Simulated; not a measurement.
# C3H5F2 radical: reading failed and doubtful runs

Aim: try 3 inputs for C3H5F2 radical as typed, read how each ends, and find what has to change.

Computed with an electronic-structure code, Gaussian basis. Level: the settings change from run to run.

### Step 1. The molecule

The geometry comes from an earlier relaxation with PBE0-D4 in a triple-zeta def2 set; it is a stationary point, not always the lowest conformer.

SMILES `F[CH]CCF`, 10 atoms, charge 0, spin multiplicity 2.

Atoms are counted from 1 here; the program's logs count them from 0.

Bond lengths: F1–C2 1.343 Å, C2–C3 1.475 Å, C2–H6 1.084 Å, C3–C4 1.520 Å, C3–H7 1.097 Å, C3–H8 1.093 Å, C4–F5 1.382 Å, C4–H9 1.093 Å, C4–H10 1.094 Å. Angles: F1–C2–C3 115.3°, F1–C2–H6 113.1°, C3–C2–H6 124.2°, C2–C3–C4 114.0°, C2–C3–H7 109.7°, C2–C3–H8 108.8°, C4–C3–H7 107.7°, C4–C3–H8 109.0°, H7–C3–H8 107.5°, C3–C4–F5 110.0°, C3–C4–H9 111.0°, C3–C4–H10 110.7°, F5–C4–H9 107.9°, F5–C4–H10 107.8°, H9–C4–H10 109.3°.

Geometry (Å):

```xyz
10
charge 0, multiplicity 2
F    -1.8579   -0.4979    0.9832
C    -0.5419   -0.4267    1.2405
C     0.3386   -0.5738    0.0658
C     0.2390    0.5714   -0.9293
F     0.6840    1.7431   -0.3461
H    -0.3101    0.1890    2.1016
H     0.0915   -1.5006   -0.4670
H     1.3734   -0.6586    0.4088
H    -0.7956    0.7264   -1.2473
H     0.8620    0.3765   -1.8072
```

### Step 2. Try 1

The input, in.yaml:

```yaml
crystal:
  periodic: [false, false, false]
  atoms:
    - {symbol: F, position_ang: [-2.080807, -0.557633, 1.101189]}
    - {symbol: C, position_ang: [-0.606920, -0.477898, 1.389360]}
    - {symbol: C, position_ang: [0.379257, -0.642655, 0.073652]}
    - {symbol: C, position_ang: [0.267731, 0.639923, -1.040841]}
    - {symbol: F, position_ang: [0.766120, 1.952312, -0.387596]}
    - {symbol: H, position_ang: [-0.347320, 0.211713, 2.353813]}
    - {symbol: H, position_ang: [0.102497, -1.680671, -0.523057]}
    - {symbol: H, position_ang: [1.538182, -0.737610, 0.457857]}
    - {symbol: H, position_ang: [-0.891023, 0.813608, -1.397018]}
    - {symbol: H, position_ang: [0.965466, 0.421678, -2.024112]}
basis:
  gaussian: {orbitals: aug-cc-pVDZ}
magnetization: {spin_polarized: true, initial_magnetization: 9}
hamiltonian: {xc: {name: r2SCAN50}, dispersion: d3bjatm}
accuracy: high
scf: {lower_state_search: full}
```

The run is started by

```
$ dft run in.yaml --threads 4 --pin off --events-out ev --progress --plain --max-ram 10444MiB
```

Standard output:

```text
Functional definition: r2SCAN50
  name "r2SCAN50"
  cite "Bursch, Neugebauer, Ehlert & Grimme, J. Chem. Phys. 156, 134105 (2022) doi:10.1063/5.0086040"
  cite "Furness, Kaplan, Ning, Perdew & Sun, J. Phys. Chem. Lett. 11, 8208 (2020) doi:10.1021/acs.jpclett.0c02405"
  cite "Furness, Kaplan, Ning, Perdew & Sun, J. Phys. Chem. Lett. 11, 9248 (2020) doi:10.1021/acs.jpclett.0c03077"
  parent r2scan
  parameter a = 0.5
  parameter k0 = 0.174
  parameter k1 = 0.065
  parameter a1 = 4.9479
  exchange = (1 - a)*r2scan_x(k0 = k0, k1 = k1, a1 = a1) + a*exact_x
  correlation = r2scan_c
3282 factors; integrals over basis functions are off by at most 3.0e-9 eV
mean field evaluation 1: about -8563.4372 eV, gradient 5.6e1 eV
mean field evaluation 2: about -8563.4941 eV, gradient 5.6e1 eV
mean field evaluation 4: about -8580.2134 eV, gradient 1.5e1 eV
mean field evaluation 8: about -8582.5300 eV, gradient 1.4e0 eV
mean field evaluation 16: about -8583.0573 eV, gradient 1.1e0 eV
mean field evaluation 32: about -8582.9134 eV, gradient 4.1e0 eV
mean field evaluation 64: about -8570.9961 eV, gradient 3.5e1 eV
mean field evaluation 96: about -8577.4975 eV, gradient 7.1e0 eV
mean field evaluation 128: about -8503.0044 eV, gradient 1.1e2 eV
mean field evaluation 160: about -8506.2792 eV, gradient 1.1e2 eV
mean field evaluation 192: about -8581.9000 eV, gradient 1.5e0 eV
mean field evaluation 224: about -8582.9300 eV, gradient 1.8e-1 eV
Error: SIGTERM received: run cancelled behind 242 evaluations of the mean field
```

Wall time 91 s (4 threads of INTEL XEON PLATINUM 8581C at 2.10GHz, shared host).

Diagnosis: The run hit its time limit. The spin is set far too high for this molecule. Its coordinates are also moved off the relaxed structure (shortest distance 1.21 Å, against 1.08 Å), and have to be restored too. It asks for 9 unpaired electrons; the ground state has 1. Fix: set initial_magnetization back to that of the ground state.

### Step 3. Try 2

The input, in.yaml:

```yaml
crystal:
  periodic: [false, false, false]
  atoms:
    - {symbol: F, position_ang: [-1.857863, -0.497887, 0.983204]}
    - {symbol: C, position_ang: [-0.541893, -0.426695, 1.240500]}
    - {symbol: C, position_ang: [0.338622, -0.573799, 0.065760]}
    - {symbol: C, position_ang: [0.239046, 0.571360, -0.929322]}
    - {symbol: F, position_ang: [0.684036, 1.743136, -0.346068]}
    - {symbol: H, position_ang: [-0.310107, 0.189030, 2.101619]}
    - {symbol: H, position_ang: [0.091516, -1.500599, -0.467015]}
    - {symbol: H, position_ang: [1.373377, -0.658580, 0.408801]}
    - {symbol: H, position_ang: [-0.795557, 0.726436, -1.247337]}
    - {symbol: H, position_ang: [0.862024, 0.376498, -1.807242]}
basis:
  gaussian: {orbitals: aug-cc-pVTZ}
magnetization: {spin_polarized: true, initial_magnetization: 3}
hamiltonian: {xc: {name: HF}}
correlation: {method: mp2, frozen_orbitals: {F: 0}}
accuracy: high
output: {forces: true}
```

The command is unchanged.

Standard output:

```text
Functional definition: HF
  name "HF"
  cite "Fock, Z. Phys. 61, 126 (1930) doi:10.1007/BF01340294"
  parent pbe
  exchange = exact_x
  correlation = 0
Error: "frozen_orbitals" has no count for C
```

Wall time 0.05 s (4 threads of INTEL XEON PLATINUM 8581C at 2.10GHz, shared host).

Diagnosis: The program refused the input. Frozen orbitals are typed for one element alone, and the program wants a count for each. It also asks for charge 0 and multiplicity 4, another species or state than the molecule above. Cure: leave frozen_orbitals out, or give every element a count that its core really has, and set charge and spin to those of the species named.

### Step 4. Try 3

The input, in.yaml:

```yaml
crystal:
  periodic: [false, false, false]
  atoms:
    - {symbol: F, position_ang: [-2.045487, -0.465754, 1.096791]}
    - {symbol: C, position_ang: [-0.701651, -0.354725, 1.435511]}
    - {symbol: C, position_ang: [0.274937, -0.700441, 0.118360]}
    - {symbol: C, position_ang: [0.225293, 0.658467, -0.905977]}
    - {symbol: F, position_ang: [0.809722, 1.887588, -0.315125]}
    - {symbol: H, position_ang: [-0.473589, 0.113125, 2.543055]}
    - {symbol: H, position_ang: [0.067120, -1.620334, -0.627950]}
    - {symbol: H, position_ang: [1.667514, -0.770081, 0.271130]}
    - {symbol: H, position_ang: [-0.965973, 1.013167, -1.251286]}
    - {symbol: H, position_ang: [1.063609, 0.202890, -2.121208]}
basis:
  gaussian: {orbitals: aug-cc-pVTZ}
magnetization: {spin_polarized: true, initial_magnetization: 3}
hamiltonian: {xc: {name: B97M-V}}
relax: {f_tol: 0.001, max_steps: 3}
output: {forces: true}
```

Launched as before.

Standard output:

```text
Functional definition: B97M-V
  name "B97M-V"
  cite "Mardirossian & Head-Gordon, J. Chem. Phys. 142, 074111 (2015) doi:10.1063/1.4907719"
  cite "Becke, J. Chem. Phys. 107, 8554 (1997) doi:10.1063/1.475007"
  cite "Vydrov & Van Voorhis, J. Chem. Phys. 133, 244103 (2010) doi:10.1063/1.3521275"
  # Of w^i u^j: cxij and so on, Table III.
  parameter cx00 = 1.000
  parameter cx01 = 1.308
  parameter cx02 = 1.901
  parameter cx10 = 0.416
  parameter cx11 = 3.070
  parameter css00 = 1.000
  parameter css02 = -1.855
  parameter css10 = -5.668
  parameter css32 = -20.497
  parameter css42 = -20.364
  parameter cos00 = 1.000
  parameter cos01 = 1.573
  parameter cos03 = -6.298
  parameter cos10 = 2.535
  parameter cos32 = -6.427
  parameter b = 6.0
  parameter c = 0.01
  gx(w, u) = cx00 + cx01*u + cx02*u^2 + (cx10 + cx11*u)*w
  gss(w, u) = css00 + css02*u^2 + css10*w + (css32*w^3 + css42*w^4)*u^2
  gos(w, u) = cos00 + cos01*u + cos03*u^3 + cos10*w + cos32*w^3*u^2
  exchange = spin_sum(e_x_unif_s*gx(b97_w, b97_u_x))
  correlation = spin_sum(e_c_pw_mod_same_spin*gss(b97_w, b97_u_same))
      + integral(e_c_pw_mod_opposite_spin*gos(b97_w_opposite, b97_u_opposite)) + vv10(b, c)
1323 factors; their error is unknown
mean field evaluation 1: about -8608.9713 eV, gradient 3.2e1 eV
mean field evaluation 2: about -8591.7457 eV, gradient 5.9e1 eV
mean field evaluation 4: about -8614.7503 eV, gradient 1.0e1 eV
mean field evaluation 8: about -8615.3590 eV, gradient 3.8e-1 eV
mean field evaluation 16: about -8615.3162 eV, gradient 1.1e-2 eV
mean field evaluation 32: about -8614.2590 eV, gradient 2.6e0 eV
mean field -8615.31617063 eV, -316.6070295995 hartree, gradient 7.7e-5 eV, S^2 3.763194; 2 other end points of the search recorded, 0 dependent functions left out
the calculation of the forces begins
reference -8615.31629525 eV, -316.6070341795 hartree; 22, 19 occupied and 323, 326 virtual orbitals, 1323 factors
relax step   1: F+E_penalty+E_count = -8615.31617063 eV  Δ(F+E_penalty+E_count) = +0.000e0 eV  max|allowed force component| = 5.369e0 eV/Å  Δτ_max = 0.0000 Å  (77 SCF iters, accepted)
these checks for a lower state are left out or cut short: starts, cluster_reference, orbital_swaps, neighbouring_geometries, increment
1323 factors; their error is unknown
mean field -8619.21508971 eV, -316.7503122331 hartree, gradient 7.1e-5 eV, S^2 3.762357; 0 other end points of the search recorded, 0 dependent functions left out
the calculation of the forces begins
reference -8619.21521435 eV, -316.7503168133 hartree; 22, 19 occupied and 323, 326 virtual orbitals, 1323 factors
relax step   2: F+E_penalty+E_count = -8619.21508971 eV  Δ(F+E_penalty+E_count) = -3.899e0 eV  max|allowed force component| = 3.094e0 eV/Å  Δτ_max = 0.1970 Å  (44 SCF iters, accepted)
these checks for a lower state are left out or cut short: starts, cluster_reference, orbital_swaps, neighbouring_geometries, increment
1323 factors; their error is unknown
mean field -8620.60221487 eV, -316.8012881425 hartree, gradient 5.0e-5 eV, S^2 3.760223; 0 other end points of the search recorded, 0 dependent functions left out
the calculation of the forces begins
reference -8620.60234310 eV, -316.8012928547 hartree; 22, 19 occupied and 323, 326 virtual orbitals, 1323 factors
relax step   3: F+E_penalty+E_count = -8620.60221487 eV  Δ(F+E_penalty+E_count) = -1.387e0 eV  max|allowed force component| = 1.859e0 eV/Å  Δτ_max = 0.1950 Å  (45 SCF iters, accepted)
Error: geometry relaxation did not converge after 3 steps: max|allowed force component| = 1.86e0 eV/Å (threshold 1.0e-3). Raise `relax.max_steps` over both its present limit and 3, loosen `relax.f_tol`, or start from a geometry closer to equilibrium. Where this run's directory can be resumed (`checkpoint.write`), a resume goes on for up to `relax.max_steps` more
```

Wall time 34 s (4 threads of INTEL XEON PLATINUM 8581C at 2.10GHz, shared host); peak memory 0.91 GiB.

What is wrong: It stopped unconverged. The relaxation is allowed too few steps for its threshold. The start was also shaken off the relaxed geometry, so there is far to go. It also asks for charge 0 and multiplicity 4, another species or state than the molecule above. Its coordinates are also moved off the relaxed structure (shortest distance 1.20 Å, against 1.08 Å), and have to be restored too. To mend it, raise relax.max_steps, and set charge and spin to those of the species named.

### Step 5. How the tries ended

| try | level | ended | cause | time |
| --- | --- | --- | --- | --- |
| 1 | r2SCAN50/aug-cc-pVDZ | timeout | the spin is set far too high for this molecule | 91 s |
| 2 | MP2/aug-cc-pVTZ | refused | frozen orbitals are typed for one element alone, and the program wants a count for each | 0.05 s |
| 3 | B97M-V/aug-cc-pVTZ | not converged | the relaxation is allowed too few steps for its threshold | 34 s |

**Reading.** 1 timeout, 1 refused, 1 not converged. A refusal costs next to no computing time.

Hardware for the timed runs behind this: 4 threads of Intel Xeon Platinum 8581C. The machines were shared with other jobs. The program was a development build.
